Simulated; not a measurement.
# C₃H₇FO: single points with varied inputs, part 2 of 2

Gaussian basis; the settings change from run to run.

## 7. RPA/def2-mTZVP

This run has a grid of angular degree 47, a point charge of 0.50 e beside it, relativity set to none.

Contents of in.yaml:

```yaml
crystal:
  periodic: [false, false, false]
  atoms:
    - {symbol: C, position_ang: [-1.200907, 0.364242, -0.222499]}
    - {symbol: C, position_ang: [0.295589, 0.145414, -0.246605]}
    - {symbol: C, position_ang: [0.855801, -0.456895, 1.016212]}
    - {symbol: O, position_ang: [0.695829, -0.648110, -1.305519]}
    - {symbol: F, position_ang: [0.877236, 1.409424, -0.405985]}
    - {symbol: H, position_ang: [-1.479090, 1.019333, 0.603541]}
    - {symbol: H, position_ang: [-1.522953, 0.835824, -1.154579]}
    - {symbol: H, position_ang: [-1.717212, -0.590059, -0.110966]}
    - {symbol: H, position_ang: [0.634831, 0.186585, 1.867628]}
    - {symbol: H, position_ang: [1.936229, -0.560179, 0.914688]}
    - {symbol: H, position_ang: [0.420482, -1.441937, 1.187152]}
    - {symbol: H, position_ang: [0.281266, -0.318842, -2.109269]}
basis:
  gaussian: {orbitals: def2-mTZVP, final_grid: {core_spheres: 20, valence_spheres: 16, degree: 47}, point_charges: [{charge: 0.50, position_ang: [6.332, 0.152, 0.217]}]}
hamiltonian: {xc: {name: HF}, pseudopotentials: {relativity: none}}
correlation: {method: rpa}
```

Started as:

```console
> dft run in.yaml --threads 4 --pin off --events-out ev --progress --plain --max-ram 10444MiB
```

What it wrote:

```text
Functional definition: HF
  name "HF"
  cite "Fock, Z. Phys. 61, 126 (1930) doi:10.1007/BF01340294"
  parent pbe
  exchange = exact_x
  correlation = 0
1137 factors; integrals over basis functions are off by at most 1.2e-3 eV
mean field evaluation 1: about -7943.9606 eV, gradient 4.3e1 eV
mean field evaluation 2: about -7944.1085 eV, gradient 4.4e1 eV
mean field evaluation 4: about -7948.2499 eV, gradient 4.2e0 eV
mean field evaluation 8: about -7948.3053 eV, gradient 2.1e-1 eV
mean field -7948.30548257 eV, -292.0948389293 hartree, gradient 3.2e-6 eV, S^2 0.000000; 0 other end points of the search recorded, 0 dependent functions left out
5 core orbitals not correlated: weight in the atoms' cores, before any rotation towards them, 1.000 or more for the frozen orbitals, at most 0.000 for the correlated occupied ones
reference -7948.30548257 eV, -292.0948389293 hartree; 16, 16 occupied and 100, 100 virtual orbitals, 1137 factors
Total energy: -7972.91987873 eV, -292.9994013041 hartree
```

Run time: 1.1 s. Hardware: 4 threads of Arm Neoverse V1, shared host.

## 8. revPBE0/def2-SVP

Options: atoms shaken by 0.03 Å, the search for lower states set to full.

Contents of in.yaml:

```yaml
crystal:
  periodic: [false, false, false]
  atoms:
    - {symbol: C, position_ang: [-1.199154, 0.345962, -0.218961]}
    - {symbol: C, position_ang: [0.322617, 0.156683, -0.209864]}
    - {symbol: C, position_ang: [0.808511, -0.463162, 1.062759]}
    - {symbol: O, position_ang: [0.719951, -0.626271, -1.318462]}
    - {symbol: F, position_ang: [0.827888, 1.384238, -0.398763]}
    - {symbol: H, position_ang: [-1.465744, 1.017490, 0.607940]}
    - {symbol: H, position_ang: [-1.526113, 0.902732, -1.136988]}
    - {symbol: H, position_ang: [-1.754522, -0.577996, -0.160673]}
    - {symbol: H, position_ang: [0.661130, 0.165440, 1.829225]}
    - {symbol: H, position_ang: [1.944050, -0.551164, 0.880557]}
    - {symbol: H, position_ang: [0.399700, -1.441700, 1.164395]}
    - {symbol: H, position_ang: [0.287169, -0.298422, -2.088001]}
basis:
  gaussian: {orbitals: def2-SVP}
hamiltonian: {xc: {name: revPBE0}}
scf: {lower_state_search: full}
output: {forces: true}
```

Same command.

What it wrote (excerpt; [...] marks lines left out):

```text
Functional definition: revPBE0
  name "revPBE0"
  cite "Zhang & Yang, Phys. Rev. Lett. 80, 890 (1998) doi:10.1103/PhysRevLett.80.890"
  cite "Adamo & Barone, J. Chem. Phys. 110, 6158 (1999) doi:10.1063/1.478522"
  cite "Perdew, Burke & Ernzerhof, Phys. Rev. Lett. 77, 3865 (1996) doi:10.1103/PhysRevLett.77.3865"
[...]
1056 factors; integrals over basis functions are off by at most 1.3e-3 eV
[...]
mean field -7979.48733647 eV, -293.2407509246 hartree, gradient 3.8e-5 eV, S^2 0.000000; 0 other end points of the search recorded, 0 dependent functions left out
[...]
reference -7979.48736446 eV, -293.2407519531 hartree; 21, 21 occupied and 84, 84 virtual orbitals, 1056 factors
Total energy: -7979.48736446 eV, -293.2407519531 hartree
Atom 0 at    -1.199154     0.345962    -0.218961 Å, force     0.057065     1.223597    -0.496157 eV/Å
[...]
Atom 2 at     0.808511    -0.463162     1.062759 Å, force     3.623241    -1.561996    -4.176800 eV/Å
Atom 3 at     0.719951    -0.626271    -1.318462 Å, force     0.662609    -0.578387     1.866899 eV/Å
Atom 4 at     0.827888     1.384238    -0.398763 Å, force     1.050767     1.616423     0.278046 eV/Å
Atom 5 at    -1.465744     1.017490     0.607940 Å, force    -0.178047    -0.135202     0.198338 eV/Å
Atom 6 at    -1.526113     0.902732    -1.136988 Å, force     0.326062    -0.436203     0.356536 eV/Å
Atom 7 at    -1.754522    -0.577996    -0.160673 Å, force    -0.249414    -0.609561     0.146943 eV/Å
Atom 8 at     0.661130     0.165440     1.829225 Å, force    -0.830217     2.426340     3.447776 eV/Å
Atom 9 at     1.944050    -0.551164     0.880557 Å, force    -1.383848    -0.121450     0.591707 eV/Å
Atom 10 at     0.399700    -1.441700     1.164395 Å, force    -0.474913    -0.976378     0.397446 eV/Å
Atom 11 at     0.287169    -0.298422    -2.088001 Å, force    -0.593797     0.523384    -0.904261 eV/Å
Dipole moment:    -0.335306    -0.051719     0.050897 e Å
```

It took 1.4 s on 4 threads of Arm Neoverse V1, shared host.

Largest force 5.746 eV/Å, dipole 1.65 D.

## 9. PBEsol/6-31++G**

Set apart from the defaults: unrestricted orbitals, a grid of angular degree 47, high accuracy.

Contents of in.yaml:

```yaml
crystal:
  periodic: [false, false, false]
  atoms:
    - {symbol: C, position_ang: [-1.200907, 0.364242, -0.222499]}
    - {symbol: C, position_ang: [0.295589, 0.145414, -0.246605]}
    - {symbol: C, position_ang: [0.855801, -0.456895, 1.016212]}
    - {symbol: O, position_ang: [0.695829, -0.648110, -1.305519]}
    - {symbol: F, position_ang: [0.877236, 1.409424, -0.405985]}
    - {symbol: H, position_ang: [-1.479090, 1.019333, 0.603541]}
    - {symbol: H, position_ang: [-1.522953, 0.835824, -1.154579]}
    - {symbol: H, position_ang: [-1.717212, -0.590059, -0.110966]}
    - {symbol: H, position_ang: [0.634831, 0.186585, 1.867628]}
    - {symbol: H, position_ang: [1.936229, -0.560179, 0.914688]}
    - {symbol: H, position_ang: [0.420482, -1.441937, 1.187152]}
    - {symbol: H, position_ang: [0.281266, -0.318842, -2.109269]}
basis:
  gaussian: {orbitals: "6-31++G**", final_grid: {core_spheres: 20, valence_spheres: 16, degree: 47}}
magnetization: {spin_polarized: true, initial_magnetization: 0}
hamiltonian: {xc: {name: PBEsol}}
accuracy: high
output: {forces: true}
```

Same command.

What it wrote (excerpt; [...] marks lines left out):

```text
Functional definition: PBEsol
  name "PBEsol"
  cite "Perdew et al., Phys. Rev. Lett. 100, 136406 (2008) doi:10.1103/PhysRevLett.100.136406"
  cite "Perdew, Burke & Ernzerhof, Phys. Rev. Lett. 77, 3865 (1996) doi:10.1103/PhysRevLett.77.3865"
  parent pbesol
[...]
3068 factors; integrals over basis functions are off by at most 3.7e-9 eV
[...]
mean field -7952.13653172 eV, -292.2356273890 hartree, gradient 8.1e-8 eV, S^2 0.000000; 0 other end points of the search recorded, 0 dependent functions left out
[...]
reference -7952.13653872 eV, -292.2356276463 hartree; 21, 21 occupied and 116, 116 virtual orbitals, 3068 factors
Total energy: -7952.13653872 eV, -292.2356276463 hartree
Atom 0 at    -1.200907     0.364242    -0.222499 Å, force     0.191147    -0.029722    -0.007260 eV/Å
Atom 1 at     0.295589     0.145414    -0.246605 Å, force    -0.278538    -0.323948     0.234888 eV/Å
Atom 2 at     0.855801    -0.456895     1.016212 Å, force    -0.074212     0.060890    -0.168492 eV/Å
Atom 3 at     0.695829    -0.648110    -1.305519 Å, force     0.488558    -0.573560     0.294083 eV/Å
Atom 4 at     0.877236     1.409424    -0.405985 Å, force     0.304451     0.702924    -0.076217 eV/Å
Atom 5 at    -1.479090     1.019333     0.603541 Å, force    -0.125572     0.264409     0.321549 eV/Å
Atom 6 at    -1.522953     0.835824    -1.154579 Å, force    -0.141389     0.194475    -0.357493 eV/Å
Atom 7 at    -1.717212    -0.590059    -0.110966 Å, force    -0.213671    -0.371848     0.046828 eV/Å
Atom 8 at     0.634831     0.186585     1.867628 Å, force    -0.082619     0.248610     0.332441 eV/Å
Atom 9 at     1.936229    -0.560179     0.914688 Å, force     0.428651    -0.044596    -0.036772 eV/Å
Atom 10 at     0.420482    -1.441937     1.187152 Å, force    -0.163664    -0.390543     0.077513 eV/Å
Atom 11 at     0.281266    -0.318842    -2.109269 Å, force    -0.333142     0.262909    -0.661069 eV/Å
Dipole moment:    -0.397488    -0.117231     0.028942 e Å
```

It took 6.5 s on 4 threads of Arm Neoverse V1, shared host.

Largest force 0.809 eV/Å, dipole 2.00 D, ⟨S²⟩ 0.000.

## 10. B2GP-PLYP/ANO-RCC-VTZP

Options: charge -1, multiplicity 2, a grid of angular degree 47.

Changes to in.yaml since step 9:

```diff
@@ -16,6 +16,6 @@
 basis:
-  gaussian: {orbitals: "6-31++G**", final_grid: {core_spheres: 20, valence_spheres: 16, degree: 47}}
-magnetization: {spin_polarized: true, initial_magnetization: 0}
-hamiltonian: {xc: {name: PBEsol}}
-accuracy: high
+  gaussian: {orbitals: ANO-RCC-VTZP, final_grid: {core_spheres: 20, valence_spheres: 16, degree: 47}}
+total_charge: -1
+magnetization: {spin_polarized: true, initial_magnetization: 1}
+hamiltonian: {xc: {name: B2GP-PLYP}}
 output: {forces: true}
```

The command is unchanged.

What it wrote (excerpt; [...] marks lines left out):

```text
Functional definition: B2GP-PLYP
  name "B2GP-PLYP"
  cite "Karton, Tarnopolsky, Lamère, Schatz & Martin, J. Phys. Chem. A 112, 12868 (2008) doi:10.1021/jp801805p"
  cite "Becke, Phys. Rev. A 38, 3098 (1988) doi:10.1103/PhysRevA.38.3098"
  cite "Lee, Yang & Parr, Phys. Rev. B 37, 785 (1988) doi:10.1103/PhysRevB.37.785"
[...]
1423 factors; integrals over basis functions are off by at most 1.1e-3 eV
[...]
mean field -7978.72277602 eV, -293.2126538461 hartree, gradient 8.7e-6 eV, S^2 0.750237; 6 other end points of the search recorded, 0 dependent functions left out
5 core orbitals not correlated: weight in the atoms' cores, before any rotation towards them, 1.000 or more for the frozen orbitals, at most 0.000 for the correlated occupied ones
reference -7978.72288316 eV, -293.2126577836 hartree; 17, 16 occupied and 226, 227 virtual orbitals, 1423 factors
[...]
Atom 2 at     0.855801    -0.456895     1.016212 Å, force     0.118042    -0.077111     0.165765 eV/Å
Atom 3 at     0.695829    -0.648110    -1.305519 Å, force     0.267314    -0.104510     0.150912 eV/Å
Atom 4 at     0.877236     1.409424    -0.405985 Å, force     0.214169     0.288280     0.050059 eV/Å
Atom 5 at    -1.479090     1.019333     0.603541 Å, force     0.010506    -0.024968     0.009896 eV/Å
Atom 6 at    -1.522953     0.835824    -1.154579 Å, force     0.030772    -0.108770     0.075052 eV/Å
Atom 7 at    -1.717212    -0.590059    -0.110966 Å, force     0.042269     0.114136    -0.041207 eV/Å
Atom 8 at     0.634831     0.186585     1.867628 Å, force    -0.014203    -0.060342    -0.051364 eV/Å
Atom 9 at     1.936229    -0.560179     0.914688 Å, force    -0.083586     0.009701    -0.006375 eV/Å
Atom 10 at     0.420482    -1.441937     1.187152 Å, force     0.022723     0.139470    -0.023216 eV/Å
Atom 11 at     0.281266    -0.318842    -2.109269 Å, force    -0.189613     0.019062    -0.288445 eV/Å
Dipole moment:     0.640646     0.157024     0.381046 e Å
```

It took 89 s on 4 threads of Arm Neoverse V1, shared host; peak memory 1.4 GiB.

Largest force 0.363 eV/Å, ⟨S²⟩ 0.750.

## 11. The runs in one table

```csv
level,charge,multiplicity,geometry,functions,energy (eV),time
r2SCAN/aug-pcseg-2,0,1,relaxed,391,-7987.139,2.3 min
SVWN5/aug-cc-pVDZ,0,1,relaxed,178,-7928.395,2 s
RPBE/pcseg-2,0,1,relaxed,248,-7992.576,1.8 s
BLYP/def2-mTZVP,0,1,relaxed,121,-7990.369,4.4 s
r2SCAN/STO-3G,0,1,relaxed,32,-7877.372,1.7 s
RPA/def2-mTZVP,0,1,"relaxed, point charge",121,-7972.920,1.1 s
revPBE0/def2-SVP,0,1,shaken,105,-7979.487,1.4 s
PBEsol/6-31++G**,0,1,relaxed,137,-7952.137,6.5 s
B2GP-PLYP/ANO-RCC-VTZP,-1,2,relaxed,248,-7990.297,89 s
```

## 12. What came out

What follows sums up all 2 parts.

| quantity | value |
| --- | --- |
| runs | 9 |
| quickest | RPA/def2-mTZVP, 1.1 s |
| slowest | r2SCAN/aug-pcseg-2, 2.3 min |
| spread of total energies, same state and geometry | 115.2 eV |
| dipole, same state and geometry | 1.28 to 2.00 D |

In words: Run time spans a factor of 130, from RPA/def2-mTZVP to r2SCAN/aug-pcseg-2. The jobs differ in tasks and options as well as level. The totals spread over 115 eV; they can't be compared across methods or bases. At the PBE0-D4/def2-TZVP geometry and in the same state, runs without warnings or point charges leave forces up to 4.97 eV/Å (r2SCAN/STO-3G), against 5.7 eV/Å where the atoms were moved. At that geometry and state the dipole changes by 56 % between the lowest and highest value.
